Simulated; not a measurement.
The molecule PH, multiplicity 3 (the spin of the measured ground state).

Seven points along R, fitted to fifth degree in 1/R; most abundant isotopes. Runs in def2 and cc sets follow the lowest solution found near the PBE0 minimum.

Cores are frozen in the correlated methods. CBS: X⁻³ extrapolation of the correlation energy, Hartree–Fock from the larger set.

The values were computed with an electronic-structure code. Each number belongs to the level named beside it.

Quantity: ω_e, from seven points a level.

Costs are ratios of core time to PBE/def2-TZVPP (roughly 2.0 s), for whole runs (searches for the state included, and forces where a run took them) on one shared machine, so rough; each error counts from the measured 2363.8 cm⁻¹ [Irikura, J. Phys. Chem. Ref. Data 36, 389 (2007)].

A star marks coupled-cluster runs past 200 virtual orbitals, where the program's memory plan changes under this machine's limit, so their costs aren't comparable with smaller runs.

```tsv
level	basis functions	cost	error (cm⁻¹)
PBE/def2-TZVPP	56	×1	-75
B3LYP/def2-TZVPP	56	×1	-21
B2PLYP/def2-TZVPP	56	×1	22
PBE0/def2-TZVPP	56	×2	9
wB97M-V/def2-TZVPP	56	×3	27
CCSD(T)/def2-TZVPP	56	×3	0
CCSD(T)/aug-cc-pV(T+d)Z	78	×6	-11
CCSD(T)/def2-QZVPP	100	×10	6
CCSD(T)/CBS(def2-TZVPP, def2-QZVPP)	-	×20	5
CCSD(T)/aug-cc-pV(Q+d)Z	135	×40	4
CCSD(T)/aug-cc-pV(5+d)Z	216	×800*	4
CCSD(T)/CBS(aug-cc-pV(Q+d)Z, aug-cc-pV(5+d)Z)	-	×800*	6
```

What the step from CCSD(T)/aug-cc-pV(T+d)Z to CCSD(T)/aug-cc-pV(Q+d)Z costs and buys: 78 to 135 functions, cost ×7 (rough); the error goes from -11 to 4 cm⁻¹.
